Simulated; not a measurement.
# AlPH (quartet): PBE, r2SCAN, PBE0, B3LYP, wB97M-V, B2PLYP over vertical spin and charge gaps, cc-pVDZ, part 2 of 3

Gaussian basis; cc-pVDZ, all electrons in the functionals, frozen cores in the correlation of double hybrids and RPA. The steps go on from the part before.

### Step 14. PBE0, charge 0, sextet

File in.yaml:

```yaml
crystal:
  periodic: [false, false, false]
  atoms:
    - {symbol: Al, position_ang: [0.000000, 0.034843, 1.300562]}
    - {symbol: P, position_ang: [0.000000, -0.073644, -1.088657]}
    - {symbol: H, position_ang: [0.000000, 1.330368, -1.360548]}
basis:
  gaussian: {orbitals: cc-pVDZ}
magnetization: {spin_polarized: true, initial_magnetization: 5}
hamiltonian: {xc: {name: PBE0}}
output: {orbitals: {seedname: orbitals}}
```

Run with:

```
> dft run in.yaml --threads 1 --pin off --events-out ev --progress --plain --max-ram 2816MiB --backend cpu
```

Log, cut to the lines that bear on the results:

```text
Functional definition: PBE0
  name "PBE0"
  cite "Adamo & Barone, J. Chem. Phys. 110, 6158 (1999) doi:10.1063/1.478522"
  cite "Perdew, Burke & Ernzerhof, Phys. Rev. Lett. 77, 3865 (1996) doi:10.1103/PhysRevLett.77.3865"
  parent pbe
[...]
420 factors; integrals over basis functions are off by at most 9.3e-4 eV
[...]
mean field -15887.84819406 eV, -583.8676519615 hartree, gradient 3.3e-5 eV, S^2 8.754423; 0 other end points of the search recorded, 0 dependent functions left out
reference -15887.84821826 eV, -583.8676528508 hartree; 17, 12 occupied and 24, 29 virtual orbitals, 420 factors
Total energy: -15887.84821826 eV, -583.8676528508 hartree
```

It took 3.2 s on 1 thread of AMD EPYC 7R13, shared host.

From the report: ⟨S²⟩ of the determinant 8.754 (pure sextet: 8.75).

From charge 0, quartet: +95.9 kcal/mol.

### Step 15. PBE0, charge 1, triplet

Changes to in.yaml since step 14:

```diff
@@ -8,4 +8,5 @@
   gaussian: {orbitals: cc-pVDZ}
-magnetization: {spin_polarized: true, initial_magnetization: 5}
+total_charge: 1
+magnetization: {spin_polarized: true, initial_magnetization: 2}
 hamiltonian: {xc: {name: PBE0}}
-output: {orbitals: {seedname: orbitals}}
+output: {forces: true, orbitals: {seedname: orbitals}}
```

Same command.

Log:

```text
Functional definition: PBE0
  name "PBE0"
  cite "Adamo & Barone, J. Chem. Phys. 110, 6158 (1999) doi:10.1063/1.478522"
  cite "Perdew, Burke & Ernzerhof, Phys. Rev. Lett. 77, 3865 (1996) doi:10.1103/PhysRevLett.77.3865"
  parent pbe
  parameter a = 0.25
  parameter kappa = 0.804
  parameter beta = 0.06672455060314922
  exchange = (1 - a)*pbe_x(kappa = kappa, mu = beta*pi^2/3) + a*exact_x
  correlation = pbe_c(beta = beta)
420 factors; integrals over basis functions are off by at most 9.3e-4 eV
mean field evaluation 1: about -15882.3668 eV, gradient 1.8e1 eV
mean field evaluation 2: about -15872.5244 eV, gradient 3.6e1 eV
mean field evaluation 4: about -15885.9486 eV, gradient 1.7e0 eV
mean field evaluation 8: about -15886.0266 eV, gradient 1.1e-1 eV
mean field evaluation 16: about -15886.0270 eV, gradient 4.4e-4 eV
mean field -15886.02703067 eV, -583.8007254412 hartree, gradient 3.8e-5 eV, S^2 2.017189; 0 other end points of the search recorded, 0 dependent functions left out
the calculation of the forces begins
reference -15886.02705522 eV, -583.8007263434 hartree; 15, 13 occupied and 26, 28 virtual orbitals, 420 factors
Total energy: -15886.02705522 eV, -583.8007263434 hartree
Atom 0 at     0.000000     0.034843     1.300562 Å, force     0.000000     0.142490     0.399747 eV/Å
Atom 1 at     0.000000    -0.073644    -1.088657 Å, force    -0.000000    -0.392020    -0.563007 eV/Å
Atom 2 at     0.000000     1.330368    -1.360548 Å, force    -0.000000     0.249530     0.163260 eV/Å
Dipole moment:     0.000000     0.131809     0.660000 e Å
```

Run time: 1.2 s. Hardware: 1 thread of AMD EPYC 7R13, shared host.

From the report: ⟨S²⟩ of the determinant 2.017 (pure triplet: 2.00).

From charge 0, quartet: +137.9 kcal/mol.

### Step 16. PBE0, charge 1, quintet

Changes to in.yaml since step 15:

```diff
@@ -9,3 +9,3 @@
 total_charge: 1
-magnetization: {spin_polarized: true, initial_magnetization: 2}
+magnetization: {spin_polarized: true, initial_magnetization: 4}
 hamiltonian: {xc: {name: PBE0}}
```

Launched as before.

Log:

```text
Functional definition: PBE0
  name "PBE0"
  cite "Adamo & Barone, J. Chem. Phys. 110, 6158 (1999) doi:10.1063/1.478522"
  cite "Perdew, Burke & Ernzerhof, Phys. Rev. Lett. 77, 3865 (1996) doi:10.1103/PhysRevLett.77.3865"
  parent pbe
  parameter a = 0.25
  parameter kappa = 0.804
  parameter beta = 0.06672455060314922
  exchange = (1 - a)*pbe_x(kappa = kappa, mu = beta*pi^2/3) + a*exact_x
  correlation = pbe_c(beta = beta)
420 factors; integrals over basis functions are off by at most 9.3e-4 eV
mean field evaluation 1: about -15878.8308 eV, gradient 1.5e1 eV
mean field evaluation 2: about -15876.6720 eV, gradient 2.1e1 eV
mean field evaluation 4: about -15881.9050 eV, gradient 1.2e0 eV
mean field evaluation 8: about -15882.0011 eV, gradient 7.7e-2 eV
mean field evaluation 16: about -15882.0014 eV, gradient 3.7e-4 eV
mean field -15882.00136727 eV, -583.6527850399 hartree, gradient 7.2e-6 eV, S^2 6.003344; 1 other end points of the search recorded, 0 dependent functions left out
the calculation of the forces begins
reference -15882.00139357 eV, -583.6527860065 hartree; 16, 12 occupied and 25, 29 virtual orbitals, 420 factors
Total energy: -15882.00139357 eV, -583.6527860065 hartree
Atom 0 at     0.000000     0.034843     1.300562 Å, force     0.000000    -0.704173     0.766304 eV/Å
Atom 1 at     0.000000    -0.073644    -1.088657 Å, force    -0.000000     0.783687     0.475807 eV/Å
Atom 2 at     0.000000     1.330368    -1.360548 Å, force     0.000000    -0.079513    -1.242111 eV/Å
Dipole moment:     0.000000     0.126302     0.035177 e Å
```

It took 1.5 s on 1 thread of AMD EPYC 7R13, shared host.

From the report: ⟨S²⟩ of the determinant 6.003 (pure quintet: 6.00).

From charge 0, quartet: +230.7 kcal/mol.

### Step 17. B3LYP, charge 0, quartet

File in.yaml:

```yaml
crystal:
  periodic: [false, false, false]
  atoms:
    - {symbol: Al, position_ang: [0.000000, 0.034843, 1.300562]}
    - {symbol: P, position_ang: [0.000000, -0.073644, -1.088657]}
    - {symbol: H, position_ang: [0.000000, 1.330368, -1.360548]}
basis:
  gaussian: {orbitals: cc-pVDZ}
magnetization: {spin_polarized: true, initial_magnetization: 3}
hamiltonian: {xc: {name: B3LYP}}
```

Same command.

Log, cut to the lines that bear on the results:

```text
Functional definition: B3LYP
  name "B3LYP"
  cite "Stephens, Devlin, Chabalowski & Frisch, J. Phys. Chem. 98, 11623 (1994) doi:10.1021/j100096a001"
  cite "Becke, Phys. Rev. A 38, 3098 (1988) doi:10.1103/PhysRevA.38.3098"
  cite "Lee, Yang & Parr, Phys. Rev. B 37, 785 (1988) doi:10.1103/PhysRevB.37.785"
  cite "Vosko, Wilk & Nusair, Can. J. Phys. 58, 1200 (1980) doi:10.1139/p80-159"
[...]
420 factors; integrals over basis functions are off by at most 9.3e-4 eV
[...]
mean field -15899.55842762 eV, -584.2979951073 hartree, gradient 1.4e-5 eV, S^2 3.756813; 4 other end points of the search recorded, 0 dependent functions left out
reference -15899.55861915 eV, -584.2980021457 hartree; 16, 13 occupied and 25, 28 virtual orbitals, 420 factors
Total energy: -15899.55861915 eV, -584.2980021457 hartree
```

Wall time 2.6 s (1 thread of AMD EPYC 7R13, shared host).

From the report: ⟨S²⟩ of the determinant 3.757 (pure quartet: 3.75).

### Step 18. B3LYP, charge 0, doublet

Changes to in.yaml since step 17:

```diff
@@ -8,3 +8,3 @@
   gaussian: {orbitals: cc-pVDZ}
-magnetization: {spin_polarized: true, initial_magnetization: 3}
+magnetization: {spin_polarized: true, initial_magnetization: 1}
 hamiltonian: {xc: {name: B3LYP}}
```

Same command.

Log, cut to the lines that bear on the results:

```text
Functional definition: B3LYP
  name "B3LYP"
  cite "Stephens, Devlin, Chabalowski & Frisch, J. Phys. Chem. 98, 11623 (1994) doi:10.1021/j100096a001"
  cite "Becke, Phys. Rev. A 38, 3098 (1988) doi:10.1103/PhysRevA.38.3098"
  cite "Lee, Yang & Parr, Phys. Rev. B 37, 785 (1988) doi:10.1103/PhysRevB.37.785"
  cite "Vosko, Wilk & Nusair, Can. J. Phys. 58, 1200 (1980) doi:10.1139/p80-159"
[...]
420 factors; integrals over basis functions are off by at most 9.3e-4 eV
[...]
mean field -15901.32445474 eV, -584.3628954068 hartree, gradient 4.9e-6 eV, S^2 0.758439; 9 other end points of the search recorded, 0 dependent functions left out
reference -15901.32464796 eV, -584.3629025076 hartree; 15, 14 occupied and 26, 27 virtual orbitals, 420 factors
Total energy: -15901.32464796 eV, -584.3629025076 hartree
```

Run time: 6 s. Hardware: 1 thread of AMD EPYC 7R13, shared host.

From the report: ⟨S²⟩ of the determinant 0.758 (pure doublet: 0.75).

From charge 0, quartet: -40.7 kcal/mol.

### Step 19. B3LYP, charge 0, sextet

Changes to in.yaml since step 18:

```diff
@@ -8,3 +8,3 @@
   gaussian: {orbitals: cc-pVDZ}
-magnetization: {spin_polarized: true, initial_magnetization: 1}
+magnetization: {spin_polarized: true, initial_magnetization: 5}
 hamiltonian: {xc: {name: B3LYP}}
```

The command is unchanged.

Log, cut to the lines that bear on the results:

```text
Functional definition: B3LYP
  name "B3LYP"
  cite "Stephens, Devlin, Chabalowski & Frisch, J. Phys. Chem. 98, 11623 (1994) doi:10.1021/j100096a001"
  cite "Becke, Phys. Rev. A 38, 3098 (1988) doi:10.1103/PhysRevA.38.3098"
  cite "Lee, Yang & Parr, Phys. Rev. B 37, 785 (1988) doi:10.1103/PhysRevB.37.785"
  cite "Vosko, Wilk & Nusair, Can. J. Phys. 58, 1200 (1980) doi:10.1139/p80-159"
[...]
420 factors; integrals over basis functions are off by at most 9.3e-4 eV
[...]
mean field -15895.07894080 eV, -584.1333770028 hartree, gradient 1.8e-5 eV, S^2 8.753086; 0 other end points of the search recorded, 0 dependent functions left out
reference -15895.07913218 eV, -584.1333840359 hartree; 17, 12 occupied and 24, 29 virtual orbitals, 420 factors
Total energy: -15895.07913218 eV, -584.1333840359 hartree
```

Wall time 2.3 s (1 thread of AMD EPYC 7R13, shared host).

From the report: ⟨S²⟩ of the determinant 8.753 (pure sextet: 8.75).

From charge 0, quartet: +103.3 kcal/mol.

### Step 20. B3LYP, charge 1, triplet

Changes to in.yaml since step 19:

```diff
@@ -8,3 +8,4 @@
   gaussian: {orbitals: cc-pVDZ}
-magnetization: {spin_polarized: true, initial_magnetization: 5}
+total_charge: 1
+magnetization: {spin_polarized: true, initial_magnetization: 2}
 hamiltonian: {xc: {name: B3LYP}}
```

Launched as before.

Log, cut to the lines that bear on the results:

```text
Functional definition: B3LYP
  name "B3LYP"
  cite "Stephens, Devlin, Chabalowski & Frisch, J. Phys. Chem. 98, 11623 (1994) doi:10.1021/j100096a001"
  cite "Becke, Phys. Rev. A 38, 3098 (1988) doi:10.1103/PhysRevA.38.3098"
  cite "Lee, Yang & Parr, Phys. Rev. B 37, 785 (1988) doi:10.1103/PhysRevB.37.785"
  cite "Vosko, Wilk & Nusair, Can. J. Phys. 58, 1200 (1980) doi:10.1139/p80-159"
[...]
420 factors; integrals over basis functions are off by at most 9.3e-4 eV
[...]
mean field -15893.73098445 eV, -584.0838405209 hartree, gradient 6.8e-5 eV, S^2 2.011591; 0 other end points of the search recorded, 0 dependent functions left out
reference -15893.73118129 eV, -584.0838477546 hartree; 15, 13 occupied and 26, 28 virtual orbitals, 420 factors
Total energy: -15893.73118129 eV, -584.0838477546 hartree
```

Run time: 1.7 s. Hardware: 1 thread of AMD EPYC 7R13, shared host.

From the report: ⟨S²⟩ of the determinant 2.012 (pure triplet: 2.00).

From charge 0, quartet: +134.4 kcal/mol.

### Step 21. B3LYP, charge 1, quintet

Changes to in.yaml since step 20:

```diff
@@ -9,3 +9,3 @@
 total_charge: 1
-magnetization: {spin_polarized: true, initial_magnetization: 2}
+magnetization: {spin_polarized: true, initial_magnetization: 4}
 hamiltonian: {xc: {name: B3LYP}}
```

The command is unchanged.

Log, cut to the lines that bear on the results:

```text
Functional definition: B3LYP
  name "B3LYP"
  cite "Stephens, Devlin, Chabalowski & Frisch, J. Phys. Chem. 98, 11623 (1994) doi:10.1021/j100096a001"
  cite "Becke, Phys. Rev. A 38, 3098 (1988) doi:10.1103/PhysRevA.38.3098"
  cite "Lee, Yang & Parr, Phys. Rev. B 37, 785 (1988) doi:10.1103/PhysRevB.37.785"
  cite "Vosko, Wilk & Nusair, Can. J. Phys. 58, 1200 (1980) doi:10.1139/p80-159"
[...]
420 factors; integrals over basis functions are off by at most 9.3e-4 eV
[...]
mean field -15889.40877497 eV, -583.9250022522 hartree, gradient 1.9e-5 eV, S^2 6.002450; 1 other end points of the search recorded, 0 dependent functions left out
reference -15889.40897064 eV, -583.9250094430 hartree; 16, 12 occupied and 25, 29 virtual orbitals, 420 factors
Total energy: -15889.40897064 eV, -583.9250094430 hartree
```

Wall time 1.6 s (1 thread of AMD EPYC 7R13, shared host).

From the report: ⟨S²⟩ of the determinant 6.002 (pure quintet: 6.00).

From charge 0, quartet: +234.1 kcal/mol.

### Step 22. wB97M-V, charge 0, quartet

Changes to in.yaml since step 21:

```diff
@@ -8,4 +8,4 @@
   gaussian: {orbitals: cc-pVDZ}
-total_charge: 1
-magnetization: {spin_polarized: true, initial_magnetization: 4}
-hamiltonian: {xc: {name: B3LYP}}
+magnetization: {spin_polarized: true, initial_magnetization: 3}
+hamiltonian: {xc: {name: wB97M-V}}
+output: {forces: true, orbitals: {seedname: orbitals}}
```

Same command.

Log:

```text
Functional definition: wB97M-V
  name "wB97M-V"
  cite "Mardirossian & Head-Gordon, J. Chem. Phys. 144, 214110 (2016) doi:10.1063/1.4952647"
  cite "Becke, J. Chem. Phys. 107, 8554 (1997) doi:10.1063/1.475007"
  cite "Vydrov & Van Voorhis, J. Chem. Phys. 133, 244103 (2010) doi:10.1063/1.3521275"
  # Of w^i u^j: cxij and so on, Table III.
  parameter omega = 0.3/bohr
  parameter cx = 0.15
  parameter cx01 = 1.007
  parameter cx10 = 0.259
  parameter css00 = 0.443
  parameter css04 = -1.437
  parameter css10 = -4.535
  parameter css20 = -3.390
  parameter css43 = 4.278
  parameter cos00 = 1.000
  parameter cos10 = 1.358
  parameter cos20 = 2.924
  parameter cos21 = -8.812
  parameter cos60 = -1.390
  parameter cos61 = 9.142
  parameter b = 6.0
  parameter c = 0.01
  gx(w, u) = 1 - cx + cx01*u + cx10*w
  gss(w, u) = css00 + css04*u^4 + css10*w + css20*w^2 + css43*w^4*u^3
  gos(w, u) = cos00 + cos10*w + (cos20 + cos21*u)*w^2 + (cos60 + cos61*u)*w^6
  exchange = spin_sum(e_x_unif_sr(omega)*gx(b97_w, b97_u_x)) + cx*exact_x_sr(omega) + exact_x_lr(omega)
  correlation = spin_sum(e_c_pw_mod_same_spin*gss(b97_w, b97_u_same))
      + integral(e_c_pw_mod_opposite_spin*gos(b97_w_opposite, b97_u_opposite)) + vv10(b, c)
420 factors; integrals over basis functions are off by at most 9.3e-4 eV
137 factors; integrals over basis functions are off by at most 1.1e-5 eV
mean field evaluation 1: about -15896.8539 eV, gradient 4.1e0 eV
mean field evaluation 2: about -15897.1144 eV, gradient 1.7e0 eV
mean field evaluation 4: about -15897.1994 eV, gradient 4.4e-1 eV
mean field evaluation 8: about -15897.2439 eV, gradient 9.9e-2 eV
mean field evaluation 16: about -15897.2446 eV, gradient 1.1e-3 eV
mean field -15897.24459370 eV, -584.2129632790 hartree, gradient 6.8e-6 eV, S^2 3.757034; 1 other end points of the search recorded, 0 dependent functions left out
the calculation of the forces begins
reference -15897.24462538 eV, -584.2129644434 hartree; 16, 13 occupied and 25, 28 virtual orbitals, 420 factors
Total energy: -15897.24462538 eV, -584.2129644434 hartree
Atom 0 at     0.000000     0.034843     1.300562 Å, force     0.000000     0.016064     0.255583 eV/Å
Atom 1 at     0.000000    -0.073644    -1.088657 Å, force     0.000000    -0.213420    -0.224950 eV/Å
Atom 2 at     0.000000     1.330368    -1.360548 Å, force    -0.000000     0.197356    -0.030634 eV/Å
Dipole moment:     0.000000     0.103685    -0.025954 e Å
```

Run time: 8 s. Hardware: 1 thread of AMD EPYC 7R13, shared host.

From the report: ⟨S²⟩ of the determinant 3.757 (pure quartet: 3.75).

### Step 23. wB97M-V, charge 0, doublet

Changes to in.yaml since step 22:

```diff
@@ -8,4 +8,4 @@
   gaussian: {orbitals: cc-pVDZ}
-magnetization: {spin_polarized: true, initial_magnetization: 3}
+magnetization: {spin_polarized: true, initial_magnetization: 1}
 hamiltonian: {xc: {name: wB97M-V}}
-output: {forces: true, orbitals: {seedname: orbitals}}
+output: {orbitals: {seedname: orbitals}}
```

Same command.

Log, cut to the lines that bear on the results:

```text
Functional definition: wB97M-V
  name "wB97M-V"
  cite "Mardirossian & Head-Gordon, J. Chem. Phys. 144, 214110 (2016) doi:10.1063/1.4952647"
  cite "Becke, J. Chem. Phys. 107, 8554 (1997) doi:10.1063/1.475007"
  cite "Vydrov & Van Voorhis, J. Chem. Phys. 133, 244103 (2010) doi:10.1063/1.3521275"
  # Of w^i u^j: cxij and so on, Table III.
[...]
  gx(w, u) = 1 - cx + cx01*u + cx10*w
[...]
420 factors; integrals over basis functions are off by at most 9.3e-4 eV
137 factors; integrals over basis functions are off by at most 1.1e-5 eV
[...]
mean field -15899.24512990 eV, -584.2864816285 hartree, gradient 5.2e-6 eV, S^2 0.752050; 2 other end points of the search recorded, 0 dependent functions left out
reference -15899.24516244 eV, -584.2864828242 hartree; 15, 14 occupied and 26, 27 virtual orbitals, 420 factors
Total energy: -15899.24516244 eV, -584.2864828242 hartree
```

Run time: 16 s. Hardware: 1 thread of AMD EPYC 7R13, shared host.

From the report: ⟨S²⟩ of the determinant 0.752 (pure doublet: 0.75).

From charge 0, quartet: -46.1 kcal/mol.

### Step 24. wB97M-V, charge 0, sextet

Changes to in.yaml since step 23:

```diff
@@ -8,3 +8,3 @@
   gaussian: {orbitals: cc-pVDZ}
-magnetization: {spin_polarized: true, initial_magnetization: 1}
+magnetization: {spin_polarized: true, initial_magnetization: 5}
 hamiltonian: {xc: {name: wB97M-V}}
```

Same command.

Log, cut to the lines that bear on the results:

```text
Functional definition: wB97M-V
  name "wB97M-V"
  cite "Mardirossian & Head-Gordon, J. Chem. Phys. 144, 214110 (2016) doi:10.1063/1.4952647"
  cite "Becke, J. Chem. Phys. 107, 8554 (1997) doi:10.1063/1.475007"
  cite "Vydrov & Van Voorhis, J. Chem. Phys. 133, 244103 (2010) doi:10.1063/1.3521275"
  # Of w^i u^j: cxij and so on, Table III.
[...]
  gx(w, u) = 1 - cx + cx01*u + cx10*w
[...]
420 factors; integrals over basis functions are off by at most 9.3e-4 eV
137 factors; integrals over basis functions are off by at most 1.1e-5 eV
[...]
mean field -15892.69569094 eV, -584.0457941861 hartree, gradient 3.2e-5 eV, S^2 8.751767; 0 other end points of the search recorded, 0 dependent functions left out
reference -15892.69572211 eV, -584.0457953316 hartree; 17, 12 occupied and 24, 29 virtual orbitals, 420 factors
Total energy: -15892.69572211 eV, -584.0457953316 hartree
```

Wall time 9 s (1 thread of AMD EPYC 7R13, shared host).

From the report: ⟨S²⟩ of the determinant 8.752 (pure sextet: 8.75).

From charge 0, quartet: +104.9 kcal/mol.

### Step 25. wB97M-V, charge 1, triplet

Changes to in.yaml since step 24:

```diff
@@ -8,4 +8,5 @@
   gaussian: {orbitals: cc-pVDZ}
-magnetization: {spin_polarized: true, initial_magnetization: 5}
+total_charge: 1
+magnetization: {spin_polarized: true, initial_magnetization: 2}
 hamiltonian: {xc: {name: wB97M-V}}
-output: {orbitals: {seedname: orbitals}}
+output: {forces: true, orbitals: {seedname: orbitals}}
```

Launched as before.

Log:

```text
Functional definition: wB97M-V
  name "wB97M-V"
  cite "Mardirossian & Head-Gordon, J. Chem. Phys. 144, 214110 (2016) doi:10.1063/1.4952647"
  cite "Becke, J. Chem. Phys. 107, 8554 (1997) doi:10.1063/1.475007"
  cite "Vydrov & Van Voorhis, J. Chem. Phys. 133, 244103 (2010) doi:10.1063/1.3521275"
  # Of w^i u^j: cxij and so on, Table III.
  parameter omega = 0.3/bohr
  parameter cx = 0.15
  parameter cx01 = 1.007
  parameter cx10 = 0.259
  parameter css00 = 0.443
  parameter css04 = -1.437
  parameter css10 = -4.535
  parameter css20 = -3.390
  parameter css43 = 4.278
  parameter cos00 = 1.000
  parameter cos10 = 1.358
  parameter cos20 = 2.924
  parameter cos21 = -8.812
  parameter cos60 = -1.390
  parameter cos61 = 9.142
  parameter b = 6.0
  parameter c = 0.01
  gx(w, u) = 1 - cx + cx01*u + cx10*w
  gss(w, u) = css00 + css04*u^4 + css10*w + css20*w^2 + css43*w^4*u^3
  gos(w, u) = cos00 + cos10*w + (cos20 + cos21*u)*w^2 + (cos60 + cos61*u)*w^6
  exchange = spin_sum(e_x_unif_sr(omega)*gx(b97_w, b97_u_x)) + cx*exact_x_sr(omega) + exact_x_lr(omega)
  correlation = spin_sum(e_c_pw_mod_same_spin*gss(b97_w, b97_u_same))
      + integral(e_c_pw_mod_opposite_spin*gos(b97_w_opposite, b97_u_opposite)) + vv10(b, c)
420 factors; integrals over basis functions are off by at most 9.3e-4 eV
137 factors; integrals over basis functions are off by at most 1.1e-5 eV
mean field evaluation 1: about -15889.4977 eV, gradient 1.4e1 eV
mean field evaluation 2: about -15890.9252 eV, gradient 9.4e0 eV
mean field evaluation 4: about -15891.6329 eV, gradient 3.2e-1 eV
mean field evaluation 8: about -15891.6606 eV, gradient 5.8e-2 eV
mean field evaluation 16: about -15891.6609 eV, gradient 1.5e-4 eV
mean field -15891.66086312 eV, -584.0077649650 hartree, gradient 6.2e-5 eV, S^2 2.011209; 0 other end points of the search recorded, 0 dependent functions left out
the calculation of the forces begins
reference -15891.66089754 eV, -584.0077662298 hartree; 15, 13 occupied and 26, 28 virtual orbitals, 420 factors
Total energy: -15891.66089754 eV, -584.0077662298 hartree
Atom 0 at     0.000000     0.034843     1.300562 Å, force     0.000000     0.165371     0.628183 eV/Å
Atom 1 at     0.000000    -0.073644    -1.088657 Å, force     0.000000    -0.335186    -0.828181 eV/Å
Atom 2 at     0.000000     1.330368    -1.360548 Å, force     0.000000     0.169815     0.199999 eV/Å
Dipole moment:     0.000000     0.118906     0.651866 e Å
```

Run time: 4.6 s. Hardware: 1 thread of AMD EPYC 7R13, shared host.

From the report: ⟨S²⟩ of the determinant 2.011 (pure triplet: 2.00).

From charge 0, quartet: +128.8 kcal/mol.

(Part 2 of 3 ends here.)
